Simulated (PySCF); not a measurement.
# C₆H₁₂: NMR shifts

Wanted: the NMR shifts of C₆H₁₂ (`CC1CCCC1`), by calculation.

Computed with PySCF 2.14.0, with density-fitted response routines of our own, on a single molecule in the gas phase. Atoms are numbered from 0 throughout.

### Step 1. The molecule as given

18 atoms, charge 0, multiplicity 1; geometry from: GFN2-xTB.

Bonds of the start (Å): C0–C1 1.52, C1–C2 1.54, C2–C3 1.54, C3–C4 1.53, C4–C5 1.52, C5–C1 1.53, C0–H6 1.09, C0–H7 1.09, C0–H8 1.09, C1–H9 1.09, C2–H10 1.09, C2–H11 1.09, C3–H12 1.09, C3–H13 1.09, C4–H14 1.09, C4–H15 1.09, C5–H16 1.09, C5–H17 1.09.

### Step 2. Nuclear shieldings: PBE0/pcSseg-1

What the job is given:

```
{"job": {"kind": "nmr", "xc": "PBE0", "basis": "pcSseg-1"}, "charge": 0, "multiplicity": 1}
C      2.075468     0.353001    -0.267025
C      0.742729     0.034175     0.396219
C     -0.294548     1.168239     0.258664
C     -1.629259     0.498591    -0.111302
C     -1.412341    -0.992309     0.148966
C      0.054763    -1.192721    -0.211167
H      2.530617     1.230803     0.186368
H      1.936112     0.546463    -1.328683
H      2.761511    -0.484634    -0.158015
H      0.921696    -0.158844     1.458779
H     -0.381178     1.723557     1.192307
H      0.010843     1.873307    -0.514560
H     -1.847554     0.654841    -1.168616
H     -2.463717     0.898045     0.464136
H     -1.567937    -1.216201     1.205881
H     -2.082094    -1.619743    -0.438302
H      0.173910    -1.182273    -1.296388
H      0.462220    -2.127981     0.171081
```

Method: GIAO PBE0/pcSseg-1 NMR shielding, non-relativistic, gas phase.

Predict these results of the whole session: 13C shifts against TMS (PBE0/pcSseg-1, means over atoms taken as alike); 1H shifts against TMS (PBE0/pcSseg-1, means over atoms taken as alike).

The runs gave:

```
                                                               quantity                                                  value
13C shifts against TMS (PBE0/pcSseg-1, means over atoms taken as alike)                             38.0, 37.4, 30.4, 23.6 ppm
 1H shifts against TMS (PBE0/pcSseg-1, means over atoms taken as alike)                 1.88, 1.88, 1.67, 1.62, 1.09, 1.03 ppm
                               measured, and computed on the same scale  C1 δ 34.8, 38.0; C2 δ 34.8, 37.4; C3 δ 25.4, 30.4 ppm
```

In words: At PBE0/pcSseg-1: The widest tensor belongs to C2, C5: span 52 ppm, with a paramagnetic part of -98 ppm. Against the measured 13C shifts the unscaled results are off by 3.6 ppm on average (signed mean +3.6, 3 signals). Vibration, temperature and solvent are missing from the calculation, and it holds one conformer, so part of the miss against the measured shifts is not the functional's.

**Sources of the measured values.**

Pretsch, Buehlmann, Badertscher, Structure Determination of Organic Compounds, 4th ed. (2009) reports, for a solution: 13C shift of C1 against TMS 34.8 ppm; 13C shift of C2, C5 against TMS 34.8 ppm; 13C shift of C3, C4 against TMS 25.4 ppm.

Cost: the PBE0/pcSseg-1 NMR shielding run behind this (18 atoms in its input) needed 18 s of wall time on one thread (processor not recorded).
